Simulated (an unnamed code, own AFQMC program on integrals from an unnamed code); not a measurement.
# PH3O4 (singlet): AFQMC on the coupled-cluster ladder, def2-TZVP, part 2 of 2

unnamed code, Gaussian basis, and an in-house AFQMC program on its integrals; all values are calculated; def2-TZVP, frozen cores. The steps go on from the part before.

## Step 8: CCSD(T) on RHF

Contents of in.yaml:

```yaml
crystal:
  periodic: [false, false, false]
  atoms:
    - {symbol: O, position_ang: [-1.291742, 0.452774, 0.886264]}
    - {symbol: P, position_ang: [-0.122298, 0.042484, 0.084554]}
    - {symbol: O, position_ang: [1.254082, -0.158024, 0.883876]}
    - {symbol: O, position_ang: [0.321195, 1.042911, -1.088654]}
    - {symbol: O, position_ang: [-0.252859, -1.350278, -0.700886]}
    - {symbol: H, position_ang: [1.323984, 0.474742, 1.610010]}
    - {symbol: H, position_ang: [-0.449007, 1.474850, -1.479548]}
    - {symbol: H, position_ang: [-0.783355, -1.979460, -0.195614]}
basis:
  gaussian: {orbitals: "def2-QZVPP.json"}
magnetization: {spin_polarized: false}
correlation: {method: ccsd_t, electrons: outside_noble_gas}
```

Launch:

```bash
$ dft run in.yaml --threads 2 --pin off --events-out ev --progress --plain --max-ram 49920MiB --backend cuda --devices 0, --max-vram 37GiB
```

The program printed:

```text
Functional definition: HF
  name "HF"
  cite "Fock, Z. Phys. 61, 126 (1930) doi:10.1007/BF01340294"
  parent pbe
  exchange = exact_x
  correlation = 0
2406 factors; integrals over basis functions are off by at most 5.6e-4 eV
mean field evaluation 1: about -17470.8580 eV, gradient 6.0e1 eV
mean field evaluation 2: about -17471.0239 eV, gradient 6.1e1 eV
mean field evaluation 4: about -17476.8588 eV, gradient 4.0e0 eV
mean field evaluation 8: about -17476.9148 eV, gradient 4.8e-1 eV
mean field evaluation 16: about -17470.8568 eV, gradient 6.0e1 eV
mean field -17476.91537879 eV, -642.2647938920 hartree, gradient 1.8e-6 eV, S^2 0.000000; 0 other end points of the search recorded, 0 dependent functions left out
9 core orbitals not correlated: weight in the atoms' cores, before any rotation towards them, 1.000 or more for the frozen orbitals, at most 0.000 for the correlated occupied ones
reference -17476.91537879 eV, -642.2647938920 hartree; 16, 16 occupied and 363, 363 virtual orbitals, 2406 factors
second order -32.57126554 eV of doubles, -0.00000000 eV of singles
cycle   1  -31.59531832 eV  change    9.8e-1 eV  update   1.2e-1
cycle   2  -32.28906341 eV  change   -6.9e-1 eV  update   3.5e-2
cycle   3  -32.44338249 eV  change   -1.5e-1 eV  update   1.6e-2
cycle   4  -32.41993567 eV  change    2.3e-2 eV  update   3.7e-3
cycle   5  -32.41613917 eV  change    3.8e-3 eV  update   1.5e-3
cycle   6  -32.41746116 eV  change   -1.3e-3 eV  update   4.7e-4
cycle   7  -32.41721258 eV  change    2.5e-4 eV  update   1.5e-4
cycle   8  -32.41711060 eV  change    1.0e-4 eV  update   4.0e-5
cycle   9  -32.41712665 eV  change   -1.6e-5 eV  update   1.4e-5
perturbative correction -1.32983246 eV, -0.0488704416 hartree
Total energy: -17510.66233791 eV, -643.5049717650 hartree
```

Run time: 12 s. Hardware: 1 × NVIDIA H100 80GB HBM3 with 2 threads of AMD EPYC 7R13 (Zen 3), shared host; peak host memory 0.89 GiB.

From the report: correlation -33.7470 eV; T1 0.013; largest double amplitude 0.01.

## Step 9: wB97M-V (unrestricted)

Changes to in.yaml since step 8:

```diff
@@ -12,4 +12,5 @@
 basis:
-  gaussian: {orbitals: "def2-QZVPP.json"}
-magnetization: {spin_polarized: false}
-correlation: {method: ccsd_t, electrons: outside_noble_gas}
+  gaussian: {orbitals: def2-TZVP}
+magnetization: {spin_polarized: true, initial_magnetization: 0}
+hamiltonian: {xc: {name: wB97M-V}}
+output: {orbitals: {seedname: orbitals}}
```

Launch:

```bash
$ dft run in.yaml --threads 2 --pin off --events-out ev --progress --plain --max-ram 16640MiB --backend cpu
```

The program printed:

```text
Functional definition: wB97M-V
  name "wB97M-V"
  cite "Mardirossian & Head-Gordon, J. Chem. Phys. 144, 214110 (2016) doi:10.1063/1.4952647"
  cite "Becke, J. Chem. Phys. 107, 8554 (1997) doi:10.1063/1.475007"
  cite "Vydrov & Van Voorhis, J. Chem. Phys. 133, 244103 (2010) doi:10.1063/1.3521275"
  # Of w^i u^j: cxij and so on, Table III.
  parameter omega = 0.3/bohr
  parameter cx = 0.15
  parameter cx01 = 1.007
  parameter cx10 = 0.259
  parameter css00 = 0.443
  parameter css04 = -1.437
  parameter css10 = -4.535
  parameter css20 = -3.390
  parameter css43 = 4.278
  parameter cos00 = 1.000
  parameter cos10 = 1.358
  parameter cos20 = 2.924
  parameter cos21 = -8.812
  parameter cos60 = -1.390
  parameter cos61 = 9.142
  parameter b = 6.0
  parameter c = 0.01
  gx(w, u) = 1 - cx + cx01*u + cx10*w
  gss(w, u) = css00 + css04*u^4 + css10*w + css20*w^2 + css43*w^4*u^3
  gos(w, u) = cos00 + cos10*w + (cos20 + cos21*u)*w^2 + (cos60 + cos61*u)*w^6
  exchange = spin_sum(e_x_unif_sr(omega)*gx(b97_w, b97_u_x)) + cx*exact_x_sr(omega) + exact_x_lr(omega)
  correlation = spin_sum(e_c_pw_mod_same_spin*gss(b97_w, b97_u_same))
      + integral(e_c_pw_mod_opposite_spin*gos(b97_w_opposite, b97_u_opposite)) + vv10(b, c)
1006 factors; their error is unknown
216 factors; integrals over basis functions are off by at most 7.2e-6 eV
mean field evaluation 1: about -17521.1822 eV, gradient 5.6e1 eV
mean field evaluation 2: about -17520.0311 eV, gradient 6.1e1 eV
mean field evaluation 4: about -17530.8476 eV, gradient 2.2e0 eV
mean field evaluation 8: about -17530.8771 eV, gradient 2.5e-2 eV
mean field -17530.87711218 eV, -644.2478510173 hartree, gradient 3.8e-5 eV, S^2 0.000000; 0 other end points of the search recorded, 0 dependent functions left out
reference -17530.87714649 eV, -644.2478522781 hartree; 25, 25 occupied and 154, 154 virtual orbitals, 1006 factors
Total energy: -17530.87714649 eV, -644.2478522781 hartree
```

Run time: 9.5 s. Hardware: 2 threads of AMD EPYC 7R13 (Zen 3), shared host; peak memory 0.72 GiB.

From the report: ⟨S²⟩ of the determinant 0.000 (pure singlet: 0.00).

## Step 10: B2PLYP (unrestricted)

Changes to in.yaml since step 9:

```diff
@@ -14,3 +14,3 @@
 magnetization: {spin_polarized: true, initial_magnetization: 0}
-hamiltonian: {xc: {name: wB97M-V}}
-output: {orbitals: {seedname: orbitals}}
+hamiltonian: {xc: {name: B2PLYP}}
+correlation: {electrons: outside_noble_gas}
```

The command is unchanged.

The program printed:

```text
Functional definition: B2PLYP
  name "B2PLYP"
  cite "Grimme, J. Chem. Phys. 124, 034108 (2006) doi:10.1063/1.2148954"
  cite "Becke, Phys. Rev. A 38, 3098 (1988) doi:10.1103/PhysRevA.38.3098"
  cite "Lee, Yang & Parr, Phys. Rev. B 37, 785 (1988) doi:10.1103/PhysRevB.37.785"
  parameter a = 0.53
  parameter c = 0.27
  exchange = (1 - a)*b88_x + a*exact_x
  correlation = (1 - c)*lyp_c + c*(mp2_os + mp2_ss)
1189 factors; integrals over basis functions are off by at most 1.3e-3 eV
mean field evaluation 1: about -17506.1922 eV, gradient 5.5e1 eV
mean field evaluation 2: about -17506.3886 eV, gradient 5.5e1 eV
mean field evaluation 4: about -17515.2501 eV, gradient 5.4e0 eV
mean field evaluation 8: about -17515.3703 eV, gradient 4.1e-1 eV
mean field evaluation 16: about -17515.3709 eV, gradient 6.7e-5 eV
mean field -17515.37086324 eV, -643.6780068793 hartree, gradient 9.9e-6 eV, S^2 0.000000; 0 other end points of the search recorded, 0 dependent functions left out
9 core orbitals not correlated: weight in the atoms' cores, before any rotation towards them, 1.000 or more for the frozen orbitals, at most 0.000 for the correlated occupied ones
reference -17515.37099764 eV, -643.6780118182 hartree; 16, 16 occupied and 154, 154 virtual orbitals, 1189 factors
second order -35.83325559 eV of doubles, -0.00000000 eV of singles
Total energy: -17525.04597664 eV, -644.0335607389 hartree
```

It took 5.5 s on 2 threads of AMD EPYC 7R13 (Zen 3), shared host; peak memory 1.5 GiB.

From the report: ⟨S²⟩ of the determinant 0.000 (pure singlet: 0.00).

## Step 11: Phaseless AFQMC, CISD trial on RHF

It reads the integrals that the CCSD(T) run on this determinant wrote.

Launch:

```bash
$ afqmc ham --method phaseless --trial cisd --walkers 500 --populations 10 --least-time 60 --time-step 0.005 --steps-per-block 50 --equilibration-blocks 28 --max-blocks 4000 --target-error 0.00034 --factor-cut 1e-05 --seed 8752 --release-times 0.21,0.42,0.63,0.9 --release-step 0.03 --release-every 5 --taylor-order 6
```

The program printed:

```text
orbitals 170  electrons 16 16  factors 1188 of 1189
reference energy -642.23393973 Eh
CCSD correlation -1.09846073 Eh in 11 cycles, weight of the determinant in the CISD state 0.7772
energy of the start -643.332383 Eh
 block  time / (1/Eh)  mean weight  energy / Eh
     1     0.250  0.9991  -643.299508
     2     0.500  1.0014  -643.332343
     3     0.750  0.9974  -643.344952
     4     1.000  0.9986  -643.354224
     5     1.250  0.9981  -643.357055
     6     1.500  1.0016  -643.368169
     7     1.750  1.0007  -643.377532
     8     2.000  0.9994  -643.372796
     9     2.250  0.9998  -643.377195
    10     2.500  1.0006  -643.364043
    11     2.750  1.0000  -643.377071
    16     4.000  1.0011  -643.370414
    21     5.250  0.9994  -643.371338
    26     6.500  0.9993  -643.373195
    31     7.750  0.9982  -643.393619
    36     9.000  0.9991  -643.378348
    41    10.250  1.0009  -643.373448
    46    11.500  0.9987  -643.364699
    51    12.750  1.0006  -643.377862
    56    14.000  1.0010  -643.368304
    61    15.250  1.0003  -643.382479
    66    16.500  1.0002  -643.383236
    71    17.750  1.0028  -643.376965
    76    19.000  0.9979  -643.381311
    81    20.250  1.0004  -643.373667
    86    21.500  0.9977  -643.367482
    91    22.750  1.0011  -643.382775
    96    24.000  1.0003  -643.372215
   101    25.250  0.9995  -643.379121
   106    26.500  1.0036  -643.370785
   111    27.750  0.9981  -643.370997
   116    29.000  0.9994  -643.366189
   121    30.250  1.0005  -643.381046
   126    31.500  1.0011  -643.363000
   131    32.750  1.0015  -643.374791
   136    34.000  0.9993  -643.381792
   141    35.250  0.9990  -643.373381
   146    36.500  0.9986  -643.375708
   151    37.750  0.9962  -643.380338
   156    39.000  0.9995  -643.366046
   161    40.250  0.9989  -643.370411
   166    41.500  1.0003  -643.378628
   171    42.750  0.9998  -643.372645
   176    44.000  0.9985  -643.369799
   181    45.250  0.9994  -643.366640
   186    46.500  1.0000  -643.378853
   191    47.750  0.9996  -643.366999
   196    49.000  1.0008  -643.363244
   201    50.250  0.9989  -643.372788
   206    51.500  0.9996  -643.361691
   211    52.750  0.9998  -643.373377
   216    54.000  0.9981  -643.366786
   221    55.250  0.9994  -643.389886
   226    56.500  1.0007  -643.383827
   231    57.750  0.9970  -643.377340
   236    59.000  0.9987  -643.389996
error from the spread of 10 populations
released: time / (1/Eh)  energy / Eh  error  mean overlap
  0.21  -643.377329  0.000990  0.9793
  0.42  -643.374659  0.001260  0.9762
  0.63  -643.374967  0.001383  0.9674
  0.90  -643.373979  0.002852  0.9698
energy -643.375301 +/- 0.000496 Eh
```

Energy -17507.1338 ± 0.0135 eV. Caveats: constraint bias not in the error.

## Step 12: UHF

Changes to in.yaml since step 10:

```diff
@@ -14,3 +14,3 @@
 magnetization: {spin_polarized: true, initial_magnetization: 0}
-hamiltonian: {xc: {name: B2PLYP}}
-correlation: {electrons: outside_noble_gas}
+hamiltonian: {xc: hf}
+output: {orbitals: {seedname: orbitals}}
```

Launch:

```bash
$ dft run in.yaml --threads 2 --pin off --events-out ev --progress --plain --max-ram 49920MiB --backend cuda --devices 0, --max-vram 37GiB
```

The program printed:

```text
Functional definition: HF
  name "HF"
  cite "Fock, Z. Phys. 61, 126 (1930) doi:10.1007/BF01340294"
  parent pbe
  exchange = exact_x
  correlation = 0
1200 factors; their error is unknown
mean field evaluation 1: about -17470.2996 eV, gradient 4.2e1 eV
mean field evaluation 2: about -17473.8863 eV, gradient 2.6e1 eV
mean field evaluation 4: about -17475.9246 eV, gradient 1.2e0 eV
mean field evaluation 8: about -17476.0754 eV, gradient 4.2e-1 eV
mean field -17476.07572822 eV, -642.2339373025 hartree, gradient 1.4e-5 eV, S^2 0.000000; 0 other end points of the search recorded, 0 dependent functions left out
reference -17476.07572822 eV, -642.2339373025 hartree; 25, 25 occupied and 154, 154 virtual orbitals, 1200 factors
Total energy: -17476.07572822 eV, -642.2339373025 hartree
```

Wall time 6 s (1 × NVIDIA H100 80GB HBM3 with 2 threads of AMD EPYC 7R13 (Zen 3), shared host); peak host memory 6.2 GiB.

From the report: ⟨S²⟩ of the determinant 0.000 (pure singlet: 0.00).

## Step 13: All levels side by side

On the RHF determinant, counted from CCSD(T) (a yardstick, not exact):

```
                                               level  energy (eV)  from CCSD(T) (kJ/mol)  statistical error (kJ/mol)
                                                  HF  -17476.0758                +2991.9                                     
                                                 MP2  -17505.8021                 +123.8                                     
                                                CCSD  -17505.9664                 +107.9                                     
                                             CCSD(T)  -17507.0851                    0.0                                     
Phaseless AFQMC, CISD trial, step 0.005, 500 walkers  -17507.1338                   -4.7                         1.3
```

The functionals' totals stand on their own zeros and serve differences with other points: PBE -17520.739 eV; r2SCAN -17529.053 eV; PBE0 -17521.389 eV; B3LYP -17533.899 eV; wB97M-V -17530.877 eV; B2PLYP -17525.046 eV.

## Step 14: Results

What follows sums up all 2 parts.

| quantity | value |
| --- | --- |
| Phaseless AFQMC, CISD trial on RHF from CCSD(T) | -4.7 ± 1.3 kJ/mol |

What this shows: On RHF the phaseless walk with the CISD trial lies -4.7 kJ/mol from CCSD(T), 4 times its error bar. Error bars are statistical and leave out the constraint, the time step and what remains of the start.
